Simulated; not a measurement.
With plane-wave PAW PBEsol, MgS in the rock salt structure (Fm-3m) relaxes to a = 5.182 Å. Mg has 6 nearest neighbours from 2.59 Å (octahedral); S has 6 nearest neighbours from 2.59 Å (octahedral). Against the elements it lies at -1.49 eV/atom, with no fitted shifts.

It is gapped at this level: 2.73 eV (indirect). The valence maximum lies at Γ and the conduction minimum at X (3 equivalent valleys). HSE06 on the same cell gives 3.83 eV. Electrons at the band edge weigh 0.29, 0.29, 0.53 mₑ (principal values).

The bulk modulus is 78.1 GPa. The relaxed-ion elastic constants in GPa are C11 = 153, C12 = 40.9, C44 = 54.2. The elastic constants imply a Debye temperature near 574 K. Perturbation theory gives ε∞ = 5.53. Letting the ions move raises it to ε0 = 14.8. Born charges are Mg +2.31, S -2.31 e. The phonon dispersion is stable (no imaginary branch). Without the LO–TO term the highest mode at Γ lies at 30.1 meV.

Measured, for comparison: a (Å) 5.188 [static lattice; 0 K; as given in Tamar Goldzak, Xiao Wang, Hong-Zhou Ye et al., The Journal of Chemical Physics (2022), arXiv:2208.04865] against 5.182; B₀ (GPa) 81.0 [static lattice; 0 K; as given in Tamar Goldzak, Xiao Wang, Hong-Zhou Ye et al., The Journal of Chemical Physics (2022), arXiv:2208.04865] against 78.1; ω_TO (cm⁻¹) 240 [temperature not stated; as given in Artem Chmeruk, Maribel Núñez-Valdez, Applied Physics A (2023), arXiv:2212.11645] against 243. The calculation is for a static lattice.

The cell was relaxed with PBEsol under the symmetry of its start. The references are the lowest solids computed at this level, not always the standard phases.

Potentials: the later of the program's two PAW sets.
